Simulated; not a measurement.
**SiN+ (singlet): B3LYP, BHLYP over a scan of the distance Si1–N2, cc-pVDZ**

How well do these functionals follow the top wave-function level for SiN+ (singlet) over a scan of the distance Si1–N2?

The runs use an electronic-structure code, Gaussian basis; cc-pVDZ, all electrons in the functionals.

Plan: B3LYP, BHLYP, at 1.271 Å; 1.375 Å; 1.558 Å; 1.689 Å; 1.926 Å; 2.126 Å; 2.508 Å; 2.853 Å; 3.342 Å; 4.194 Å; 5.269 Å.

24 further runs of the same task are left out: 2 for a known fault of the program, 18 that didn't finish, 4 set aside as unsound or not needed.

### 1 The geometry

The geometry derives from a PBE0/def2-TZVP stationary point (not a proven minimum). One bond is set to the value named and the two fragments are kept rigid.

2 atoms, charge 1, spin multiplicity 1.

Atoms are counted from 1 here; the program's logs count them from 0.

Bond lengths: Si1–N2 1.558 Å.

No dispersion term is added. B3LYP takes the VWN-RPA correlation.

The geometry shown and the zero of energy belong to the point 1.558 Å. The yardstick, UCCSD(T), and other wave-function levels (R restricted, U unrestricted, valence and pair active spaces) come from earlier runs.

### 2 B3LYP, 1.271 Å

Input file in.yaml:

```yaml
crystal:
  periodic: [false, false, false]
  atoms:
    - {symbol: Si, position_ang: [0.000000, 0.000000, 0.000000]}
    - {symbol: N, position_ang: [0.000000, 0.000000, 1.271000]}
basis:
  gaussian: {orbitals: cc-pVDZ}
total_charge: 1
magnetization: {spin_polarized: true, initial_magnetization: 0}
hamiltonian: {xc: {name: B3LYP}}
```

Launch:

```sh
dft run in.yaml --threads 1 --pin off --events-out ev --progress --plain --max-ram 2393MiB
```

The program printed:

```text
Functional definition: B3LYP
  name "B3LYP"
  cite "Stephens, Devlin, Chabalowski & Frisch, J. Phys. Chem. 98, 11623 (1994) doi:10.1021/j100096a001"
  cite "Becke, Phys. Rev. A 38, 3098 (1988) doi:10.1103/PhysRevA.38.3098"
  cite "Lee, Yang & Parr, Phys. Rev. B 37, 785 (1988) doi:10.1103/PhysRevB.37.785"
  cite "Vosko, Wilk & Nusair, Can. J. Phys. 58, 1200 (1980) doi:10.1139/p80-159"
  parameter a0 = 0.2
  parameter ax = 0.72
  parameter ac = 0.81
  exchange = (1 - a0 - ax)*slater_x + ax*b88_x + a0*exact_x
  correlation = (1 - ac)*vwn_rpa_c + ac*lyp_c
321 factors; integrals over basis functions are off by at most 9.7e-4 eV
mean field evaluation 1: about -9306.5498 eV, gradient 8.8e1 eV
mean field evaluation 2: about -9164.3082 eV, gradient 1.3e2 eV
mean field evaluation 4: about -9340.1694 eV, gradient 3.8e1 eV
mean field evaluation 8: about -9348.7798 eV, gradient 4.2e-1 eV
mean field evaluation 16: about -9348.8236 eV, gradient 1.1e-4 eV
mean field evaluation 32: about -9348.9951 eV, gradient 3.2e-1 eV
mean field evaluation 64: about -9349.0024 eV, gradient 8.4e-3 eV
mean field -9349.00242825 eV, -343.5695022566 hartree, gradient 1.6e-5 eV, S^2 0.508161; 6 other end points of the search recorded, 0 dependent functions left out
reference -9349.00258756 eV, -343.5695081113 hartree; 10, 10 occupied and 22, 22 virtual orbitals, 321 factors
Total energy: -9349.00258756 eV, -343.5695081113 hartree
```

Run time: 2.7 s. Hardware: 1 thread of Arm Neoverse V1, shared host.

From the report: ⟨S²⟩ of the determinant 0.508 (pure singlet: 0.00). The determinant is far from a pure spin state, so its energy mixes those of several spin states (harmless only where they are near-degenerate, as at dissociation).

### 3 B3LYP, 1.375 Å

Changes to in.yaml since step 2:

```diff
@@ -4,3 +4,3 @@
     - {symbol: Si, position_ang: [0.000000, 0.000000, 0.000000]}
-    - {symbol: N, position_ang: [0.000000, 0.000000, 1.271000]}
+    - {symbol: N, position_ang: [0.000000, 0.000000, 1.375000]}
 basis:
```

Launched as before.

The program printed (excerpt; [...] marks lines left out):

```text
Functional definition: B3LYP
  name "B3LYP"
  cite "Stephens, Devlin, Chabalowski & Frisch, J. Phys. Chem. 98, 11623 (1994) doi:10.1021/j100096a001"
  cite "Becke, Phys. Rev. A 38, 3098 (1988) doi:10.1103/PhysRevA.38.3098"
  cite "Lee, Yang & Parr, Phys. Rev. B 37, 785 (1988) doi:10.1103/PhysRevB.37.785"
  cite "Vosko, Wilk & Nusair, Can. J. Phys. 58, 1200 (1980) doi:10.1139/p80-159"
[...]
321 factors; integrals over basis functions are off by at most 8.7e-4 eV
[...]
mean field -9351.61743657 eV, -343.6656020399 hartree, gradient 2.5e-5 eV, S^2 0.737651; 12 other end points of the search recorded, 0 dependent functions left out
reference -9351.61759626 eV, -343.6656079084 hartree; 10, 10 occupied and 22, 22 virtual orbitals, 321 factors
Total energy: -9351.61759626 eV, -343.6656079084 hartree
```

It took 3 s on 1 thread of Arm Neoverse V1, shared host.

From the report: ⟨S²⟩ of the determinant 0.738 (pure singlet: 0.00). The determinant is far from a pure spin state, so its energy mixes those of several spin states (harmless only where they are near-degenerate, as at dissociation).

### 4 B3LYP, 1.558 Å

Changes to in.yaml since step 3:

```diff
@@ -4,3 +4,3 @@
     - {symbol: Si, position_ang: [0.000000, 0.000000, 0.000000]}
-    - {symbol: N, position_ang: [0.000000, 0.000000, 1.375000]}
+    - {symbol: N, position_ang: [0.000000, 0.000000, 1.557600]}
 basis:
```

Launched as before.

The program printed (excerpt; [...] marks lines left out):

```text
Functional definition: B3LYP
  name "B3LYP"
  cite "Stephens, Devlin, Chabalowski & Frisch, J. Phys. Chem. 98, 11623 (1994) doi:10.1021/j100096a001"
  cite "Becke, Phys. Rev. A 38, 3098 (1988) doi:10.1103/PhysRevA.38.3098"
  cite "Lee, Yang & Parr, Phys. Rev. B 37, 785 (1988) doi:10.1103/PhysRevB.37.785"
  cite "Vosko, Wilk & Nusair, Can. J. Phys. 58, 1200 (1980) doi:10.1139/p80-159"
[...]
321 factors; integrals over basis functions are off by at most 7.5e-4 eV
[...]
mean field -9353.62992531 eV, -343.7395596372 hartree, gradient 6.6e-6 eV, S^2 1.009629; 12 other end points of the search recorded, 0 dependent functions left out
reference -9353.63008192 eV, -343.7395653926 hartree; 10, 10 occupied and 22, 22 virtual orbitals, 321 factors
Total energy: -9353.63008192 eV, -343.7395653926 hartree
```

Wall time 7 s (1 thread of Arm Neoverse V1, shared host).

From the report: ⟨S²⟩ of the determinant 1.010 (pure singlet: 0.00). The determinant is far from a pure spin state, so its energy mixes those of several spin states (harmless only where they are near-degenerate, as at dissociation).

### 5 B3LYP, 1.689 Å

Changes to in.yaml since step 4:

```diff
@@ -4,3 +4,3 @@
     - {symbol: Si, position_ang: [0.000000, 0.000000, 0.000000]}
-    - {symbol: N, position_ang: [0.000000, 0.000000, 1.557600]}
+    - {symbol: N, position_ang: [0.000000, 0.000000, 1.689000]}
 basis:
```

The command is unchanged.

The program printed (excerpt; [...] marks lines left out):

```text
Functional definition: B3LYP
  name "B3LYP"
  cite "Stephens, Devlin, Chabalowski & Frisch, J. Phys. Chem. 98, 11623 (1994) doi:10.1021/j100096a001"
  cite "Becke, Phys. Rev. A 38, 3098 (1988) doi:10.1103/PhysRevA.38.3098"
  cite "Lee, Yang & Parr, Phys. Rev. B 37, 785 (1988) doi:10.1103/PhysRevB.37.785"
  cite "Vosko, Wilk & Nusair, Can. J. Phys. 58, 1200 (1980) doi:10.1139/p80-159"
[...]
321 factors; integrals over basis functions are off by at most 6.3e-4 eV
[...]
mean field -9353.96014969 eV, -343.7516951590 hartree, gradient 3.6e-6 eV, S^2 1.012281; 16 other end points of the search recorded, 0 dependent functions left out
reference -9353.96030469 eV, -343.7517008553 hartree; 10, 10 occupied and 22, 22 virtual orbitals, 321 factors
Total energy: -9353.96030469 eV, -343.7517008553 hartree
```

Wall time 7.5 s (1 thread of Arm Neoverse V1, shared host).

From the report: ⟨S²⟩ of the determinant 1.012 (pure singlet: 0.00). The determinant is far from a pure spin state, so its energy mixes those of several spin states (harmless only where they are near-degenerate, as at dissociation).

From 1.558 Å: -7.6 kcal/mol.

### 6 B3LYP, 1.926 Å

Changes to in.yaml since step 5:

```diff
@@ -4,3 +4,3 @@
     - {symbol: Si, position_ang: [0.000000, 0.000000, 0.000000]}
-    - {symbol: N, position_ang: [0.000000, 0.000000, 1.689000]}
+    - {symbol: N, position_ang: [0.000000, 0.000000, 1.926000]}
 basis:
```

Same command.

The program printed (excerpt; [...] marks lines left out):

```text
Functional definition: B3LYP
  name "B3LYP"
  cite "Stephens, Devlin, Chabalowski & Frisch, J. Phys. Chem. 98, 11623 (1994) doi:10.1021/j100096a001"
  cite "Becke, Phys. Rev. A 38, 3098 (1988) doi:10.1103/PhysRevA.38.3098"
  cite "Lee, Yang & Parr, Phys. Rev. B 37, 785 (1988) doi:10.1103/PhysRevB.37.785"
  cite "Vosko, Wilk & Nusair, Can. J. Phys. 58, 1200 (1980) doi:10.1139/p80-159"
[...]
321 factors; integrals over basis functions are off by at most 7.9e-4 eV
[...]
mean field -9354.01207820 eV, -343.7536034967 hartree, gradient 8.6e-6 eV, S^2 1.002399; 11 other end points of the search recorded, 0 dependent functions left out
reference -9354.01222642 eV, -343.7536089436 hartree; 10, 10 occupied and 22, 22 virtual orbitals, 321 factors
Total energy: -9354.01222642 eV, -343.7536089436 hartree
```

Wall time 6.5 s (1 thread of Arm Neoverse V1, shared host).

From the report: ⟨S²⟩ of the determinant 1.002 (pure singlet: 0.00). The determinant is far from a pure spin state, so its energy mixes those of several spin states (harmless only where they are near-degenerate, as at dissociation).

From 1.558 Å: -8.8 kcal/mol.

### 7 B3LYP, 2.126 Å

Changes to in.yaml since step 6:

```diff
@@ -4,3 +4,3 @@
     - {symbol: Si, position_ang: [0.000000, 0.000000, 0.000000]}
-    - {symbol: N, position_ang: [0.000000, 0.000000, 1.926000]}
+    - {symbol: N, position_ang: [0.000000, 0.000000, 2.126000]}
 basis:
```

Launched as before.

The program printed (excerpt; [...] marks lines left out):

```text
Functional definition: B3LYP
  name "B3LYP"
  cite "Stephens, Devlin, Chabalowski & Frisch, J. Phys. Chem. 98, 11623 (1994) doi:10.1021/j100096a001"
  cite "Becke, Phys. Rev. A 38, 3098 (1988) doi:10.1103/PhysRevA.38.3098"
  cite "Lee, Yang & Parr, Phys. Rev. B 37, 785 (1988) doi:10.1103/PhysRevB.37.785"
  cite "Vosko, Wilk & Nusair, Can. J. Phys. 58, 1200 (1980) doi:10.1139/p80-159"
[...]
321 factors; integrals over basis functions are off by at most 8.1e-4 eV
[...]
mean field -9353.52995475 eV, -343.7358857867 hartree, gradient 1.3e-5 eV, S^2 1.002434; 10 other end points of the search recorded, 0 dependent functions left out
reference -9353.53010454 eV, -343.7358912914 hartree; 10, 10 occupied and 22, 22 virtual orbitals, 321 factors
Total energy: -9353.53010454 eV, -343.7358912914 hartree
```

It took 4.4 s on 1 thread of Arm Neoverse V1, shared host.

From the report: ⟨S²⟩ of the determinant 1.002 (pure singlet: 0.00). The determinant is far from a pure spin state, so its energy mixes those of several spin states (harmless only where they are near-degenerate, as at dissociation).

From 1.558 Å: +2.3 kcal/mol.

### 8 B3LYP, 2.508 Å

Changes to in.yaml since step 7:

```diff
@@ -4,3 +4,3 @@
     - {symbol: Si, position_ang: [0.000000, 0.000000, 0.000000]}
-    - {symbol: N, position_ang: [0.000000, 0.000000, 2.126000]}
+    - {symbol: N, position_ang: [0.000000, 0.000000, 2.508000]}
 basis:
```

Launched as before.

The program printed (excerpt; [...] marks lines left out):

```text
Functional definition: B3LYP
  name "B3LYP"
  cite "Stephens, Devlin, Chabalowski & Frisch, J. Phys. Chem. 98, 11623 (1994) doi:10.1021/j100096a001"
  cite "Becke, Phys. Rev. A 38, 3098 (1988) doi:10.1103/PhysRevA.38.3098"
  cite "Lee, Yang & Parr, Phys. Rev. B 37, 785 (1988) doi:10.1103/PhysRevB.37.785"
  cite "Vosko, Wilk & Nusair, Can. J. Phys. 58, 1200 (1980) doi:10.1139/p80-159"
[...]
321 factors; integrals over basis functions are off by at most 6.3e-4 eV
[...]
mean field -9352.30269575 eV, -343.6907848502 hartree, gradient 2.0e-6 eV, S^2 1.002593; 6 other end points of the search recorded, 0 dependent functions left out
reference -9352.30285285 eV, -343.6907906236 hartree; 10, 10 occupied and 22, 22 virtual orbitals, 321 factors
Total energy: -9352.30285285 eV, -343.6907906236 hartree
```

Wall time 2.6 s (1 thread of Arm Neoverse V1, shared host).

From the report: ⟨S²⟩ of the determinant 1.003 (pure singlet: 0.00). The determinant is far from a pure spin state, so its energy mixes those of several spin states (harmless only where they are near-degenerate, as at dissociation).

From 1.558 Å: +30.6 kcal/mol.

### 9 B3LYP, 2.853 Å

Changes to in.yaml since step 8:

```diff
@@ -4,3 +4,3 @@
     - {symbol: Si, position_ang: [0.000000, 0.000000, 0.000000]}
-    - {symbol: N, position_ang: [0.000000, 0.000000, 2.508000]}
+    - {symbol: N, position_ang: [0.000000, 0.000000, 2.853000]}
 basis:
```

The command is unchanged.

The program printed (excerpt; [...] marks lines left out):

```text
Functional definition: B3LYP
  name "B3LYP"
  cite "Stephens, Devlin, Chabalowski & Frisch, J. Phys. Chem. 98, 11623 (1994) doi:10.1021/j100096a001"
  cite "Becke, Phys. Rev. A 38, 3098 (1988) doi:10.1103/PhysRevA.38.3098"
  cite "Lee, Yang & Parr, Phys. Rev. B 37, 785 (1988) doi:10.1103/PhysRevB.37.785"
  cite "Vosko, Wilk & Nusair, Can. J. Phys. 58, 1200 (1980) doi:10.1139/p80-159"
[...]
321 factors; integrals over basis functions are off by at most 7.1e-4 eV
[...]
mean field -9351.51759211 eV, -343.6619328239 hartree, gradient 1.9e-6 eV, S^2 1.517501; 27 other end points of the search recorded, 0 dependent functions left out
reference -9351.51775269 eV, -343.6619387250 hartree; 10, 10 occupied and 22, 22 virtual orbitals, 321 factors
Total energy: -9351.51775269 eV, -343.6619387250 hartree
```

It took 14 s on 1 thread of Arm Neoverse V1, shared host.

From the report: ⟨S²⟩ of the determinant 1.518 (pure singlet: 0.00). The determinant is far from a pure spin state, so its energy mixes those of several spin states (harmless only where they are near-degenerate, as at dissociation).

From 1.558 Å: +48.7 kcal/mol.

### 10 B3LYP, 3.342 Å

Changes to in.yaml since step 9:

```diff
@@ -4,3 +4,3 @@
     - {symbol: Si, position_ang: [0.000000, 0.000000, 0.000000]}
-    - {symbol: N, position_ang: [0.000000, 0.000000, 2.853000]}
+    - {symbol: N, position_ang: [0.000000, 0.000000, 3.342000]}
 basis:
```

Same command.

The program printed (excerpt; [...] marks lines left out):

```text
Functional definition: B3LYP
  name "B3LYP"
  cite "Stephens, Devlin, Chabalowski & Frisch, J. Phys. Chem. 98, 11623 (1994) doi:10.1021/j100096a001"
  cite "Becke, Phys. Rev. A 38, 3098 (1988) doi:10.1103/PhysRevA.38.3098"
  cite "Lee, Yang & Parr, Phys. Rev. B 37, 785 (1988) doi:10.1103/PhysRevB.37.785"
  cite "Vosko, Wilk & Nusair, Can. J. Phys. 58, 1200 (1980) doi:10.1139/p80-159"
[...]
321 factors; integrals over basis functions are off by at most 6.8e-4 eV
[...]
mean field -9351.18016622 eV, -343.6495326512 hartree, gradient 1.4e-6 eV, S^2 2.001197; 16 other end points of the search recorded, 0 dependent functions left out
reference -9351.18033152 eV, -343.6495387258 hartree; 10, 10 occupied and 22, 22 virtual orbitals, 321 factors
Total energy: -9351.18033152 eV, -343.6495387258 hartree
```

Run time: 11 s. Hardware: 1 thread of Arm Neoverse V1, shared host.

From the report: ⟨S²⟩ of the determinant 2.001 (pure singlet: 0.00). The determinant is far from a pure spin state, so its energy mixes those of several spin states (harmless only where they are near-degenerate, as at dissociation).

From 1.558 Å: +56.5 kcal/mol.

### 11 B3LYP, 4.194 Å

Changes to in.yaml since step 10:

```diff
@@ -4,3 +4,3 @@
     - {symbol: Si, position_ang: [0.000000, 0.000000, 0.000000]}
-    - {symbol: N, position_ang: [0.000000, 0.000000, 3.342000]}
+    - {symbol: N, position_ang: [0.000000, 0.000000, 4.194000]}
 basis:
```

The command is unchanged.

The program printed (excerpt; [...] marks lines left out):

```text
Functional definition: B3LYP
  name "B3LYP"
  cite "Stephens, Devlin, Chabalowski & Frisch, J. Phys. Chem. 98, 11623 (1994) doi:10.1021/j100096a001"
  cite "Becke, Phys. Rev. A 38, 3098 (1988) doi:10.1103/PhysRevA.38.3098"
  cite "Lee, Yang & Parr, Phys. Rev. B 37, 785 (1988) doi:10.1103/PhysRevB.37.785"
  cite "Vosko, Wilk & Nusair, Can. J. Phys. 58, 1200 (1980) doi:10.1139/p80-159"
[...]
322 factors; integrals over basis functions are off by at most 2.5e-4 eV
[...]
mean field -9350.98662694 eV, -343.6424202135 hartree, gradient 2.8e-6 eV, S^2 2.007082; 18 other end points of the search recorded, 0 dependent functions left out
reference -9350.98680712 eV, -343.6424268350 hartree; 10, 10 occupied and 22, 22 virtual orbitals, 322 factors
Total energy: -9350.98680712 eV, -343.6424268350 hartree
```

It took 11 s on 1 thread of Arm Neoverse V1, shared host.

From the report: ⟨S²⟩ of the determinant 2.007 (pure singlet: 0.00). The determinant is far from a pure spin state, so its energy mixes those of several spin states (harmless only where they are near-degenerate, as at dissociation).

From 1.558 Å: +61.0 kcal/mol.

### 12 B3LYP, 5.269 Å

Changes to in.yaml since step 11:

```diff
@@ -4,3 +4,3 @@
     - {symbol: Si, position_ang: [0.000000, 0.000000, 0.000000]}
-    - {symbol: N, position_ang: [0.000000, 0.000000, 4.194000]}
+    - {symbol: N, position_ang: [0.000000, 0.000000, 5.269000]}
 basis:
```

Same command.

The program printed (excerpt; [...] marks lines left out):

```text
Functional definition: B3LYP
  name "B3LYP"
  cite "Stephens, Devlin, Chabalowski & Frisch, J. Phys. Chem. 98, 11623 (1994) doi:10.1021/j100096a001"
  cite "Becke, Phys. Rev. A 38, 3098 (1988) doi:10.1103/PhysRevA.38.3098"
  cite "Lee, Yang & Parr, Phys. Rev. B 37, 785 (1988) doi:10.1103/PhysRevB.37.785"
  cite "Vosko, Wilk & Nusair, Can. J. Phys. 58, 1200 (1980) doi:10.1139/p80-159"
[...]
321 factors; integrals over basis functions are off by at most 1.5e-4 eV
[...]
mean field -9350.91901898 eV, -343.6399356670 hartree, gradient 2.6e-6 eV, S^2 2.007392; 17 other end points of the search recorded, 0 dependent functions left out
reference -9350.91921003 eV, -343.6399426880 hartree; 10, 10 occupied and 22, 22 virtual orbitals, 321 factors
Total energy: -9350.91921003 eV, -343.6399426880 hartree
```

It took 14 s on 1 thread of Arm Neoverse V1, shared host.

From the report: ⟨S²⟩ of the determinant 2.007 (pure singlet: 0.00). The determinant is far from a pure spin state, so its energy mixes those of several spin states (harmless only where they are near-degenerate, as at dissociation).

From 1.558 Å: +62.5 kcal/mol.

### 13 BHLYP, 1.271 Å

Input file in.yaml:

```yaml
crystal:
  periodic: [false, false, false]
  atoms:
    - {symbol: Si, position_ang: [0.000000, 0.000000, 0.000000]}
    - {symbol: N, position_ang: [0.000000, 0.000000, 1.271000]}
basis:
  gaussian: {orbitals: cc-pVDZ}
total_charge: 1
magnetization: {spin_polarized: true, initial_magnetization: 0}
hamiltonian: {xc: {name: BHLYP}}
```

Same command.

The program printed (excerpt; [...] marks lines left out):

```text
Functional definition: BHLYP
  name "BHLYP"
  cite "Becke, J. Chem. Phys. 98, 1372 (1993) doi:10.1063/1.464304"
  cite "Becke, Phys. Rev. A 38, 3098 (1988) doi:10.1103/PhysRevA.38.3098"
  cite "Lee, Yang & Parr, Phys. Rev. B 37, 785 (1988) doi:10.1103/PhysRevB.37.785"
[...]
321 factors; integrals over basis functions are off by at most 9.7e-4 eV
[...]
mean field -9347.85504445 eV, -343.5273366799 hartree, gradient 2.7e-5 eV, S^2 0.735056; 5 other end points of the search recorded, 0 dependent functions left out
reference -9347.85515208 eV, -343.5273406352 hartree; 10, 10 occupied and 22, 22 virtual orbitals, 321 factors
Total energy: -9347.85515208 eV, -343.5273406352 hartree
```

It took 2.5 s on 1 thread of Arm Neoverse V1, shared host.

From the report: ⟨S²⟩ of the determinant 0.735 (pure singlet: 0.00). The determinant is far from a pure spin state, so its energy mixes those of several spin states (harmless only where they are near-degenerate, as at dissociation).

### 14 BHLYP, 1.375 Å

Changes to in.yaml since step 13:

```diff
@@ -4,3 +4,3 @@
     - {symbol: Si, position_ang: [0.000000, 0.000000, 0.000000]}
-    - {symbol: N, position_ang: [0.000000, 0.000000, 1.271000]}
+    - {symbol: N, position_ang: [0.000000, 0.000000, 1.375000]}
 basis:
```

Launched as before.

The program printed (excerpt; [...] marks lines left out):

```text
Functional definition: BHLYP
  name "BHLYP"
  cite "Becke, J. Chem. Phys. 98, 1372 (1993) doi:10.1063/1.464304"
  cite "Becke, Phys. Rev. A 38, 3098 (1988) doi:10.1103/PhysRevA.38.3098"
  cite "Lee, Yang & Parr, Phys. Rev. B 37, 785 (1988) doi:10.1103/PhysRevB.37.785"
[...]
321 factors; integrals over basis functions are off by at most 8.7e-4 eV
[...]
mean field -9350.36461551 eV, -343.6195617154 hartree, gradient 2.3e-6 eV, S^2 0.936217; 8 other end points of the search recorded, 0 dependent functions left out
reference -9350.36472261 eV, -343.6195656509 hartree; 10, 10 occupied and 22, 22 virtual orbitals, 321 factors
Total energy: -9350.36472261 eV, -343.6195656509 hartree
```

Run time: 3.1 s. Hardware: 1 thread of Arm Neoverse V1, shared host.

From the report: ⟨S²⟩ of the determinant 0.936 (pure singlet: 0.00). The determinant is far from a pure spin state, so its energy mixes those of several spin states (harmless only where they are near-degenerate, as at dissociation).

### 15 BHLYP, 1.558 Å

Changes to in.yaml since step 14:

```diff
@@ -4,3 +4,3 @@
     - {symbol: Si, position_ang: [0.000000, 0.000000, 0.000000]}
-    - {symbol: N, position_ang: [0.000000, 0.000000, 1.375000]}
+    - {symbol: N, position_ang: [0.000000, 0.000000, 1.557600]}
 basis:
```

The command is unchanged.

The program printed (excerpt; [...] marks lines left out):

```text
Functional definition: BHLYP
  name "BHLYP"
  cite "Becke, J. Chem. Phys. 98, 1372 (1993) doi:10.1063/1.464304"
  cite "Becke, Phys. Rev. A 38, 3098 (1988) doi:10.1103/PhysRevA.38.3098"
  cite "Lee, Yang & Parr, Phys. Rev. B 37, 785 (1988) doi:10.1103/PhysRevB.37.785"
[...]
321 factors; integrals over basis functions are off by at most 7.5e-4 eV
[...]
mean field -9352.46329685 eV, -343.6966868318 hartree, gradient 3.6e-6 eV, S^2 1.065447; 9 other end points of the search recorded, 0 dependent functions left out
reference -9352.46340385 eV, -343.6966907642 hartree; 10, 10 occupied and 22, 22 virtual orbitals, 321 factors
Total energy: -9352.46340385 eV, -343.6966907642 hartree
```

It took 3.8 s on 1 thread of Arm Neoverse V1, shared host.

From the report: ⟨S²⟩ of the determinant 1.065 (pure singlet: 0.00). The determinant is far from a pure spin state, so its energy mixes those of several spin states (harmless only where they are near-degenerate, as at dissociation).

[end of part 1 of 2]
